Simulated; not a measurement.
Lattice thermal conductivity (direction average) of ZnSe (zinc blende, F-43m) from the phonon Boltzmann equation with three-phonon and isotope scattering, r2SCAN; third-order constants from a 54-atom supercell out to 5.2 Å, harmonic mesh 6×6×6, k mesh 6×6×6, scattering mesh 15×15×15. Dynamical quadrupoles are not included in the interpolation of the phonons between the solved wave vectors. Unless called populations, κ holds the coherence term between modes besides the Boltzmann populations.

| T (K) | κ (W/m/K) |
|---|---|
| 200 | ? |
| 250 | 26.7 |
| 300 | 22.4 |
| 400 | 17.0 |
| 500 | 13.7 |
| 600 | 11.5 |
| 800 | 8.74 |
| 1000 | 7.06 |

Q: Fit a power law y = A x^b to κ (y) against T (x) over the rows shown, predict the withheld row, and say how far to trust it.

A: With u = ln x and v = ln y, the means are 6.203 and 2.630, Σ(u−ū)(v−v̄) = -1.464 and Σ(u−ū)² = 1.525, so the slope is -0.960 and the intercept 8.583. At x = 200 it predicts 33.1; the computed value is 33.4, so the extrapolation misses by -0.3 (-1.0 %). The form of the fit is imposed, not derived, and one withheld row is a single test of it.

Computed at 300 K against measurement: lattice thermal conductivity 22.4 computed, 19 measured W/(m K) (+18 %; Cormac Toher, Corey Oses, Jose J. Plata et al., Physical Review Materials (2017), arXiv:1611.05714).  

Supercell, cutoff and meshes were set by a common rule and not converged for this crystal in particular.

The crystal is held in this phase throughout; melting and phase transitions are not modelled.

The PAW data sets were generated under PBE and serve the other functionals too.
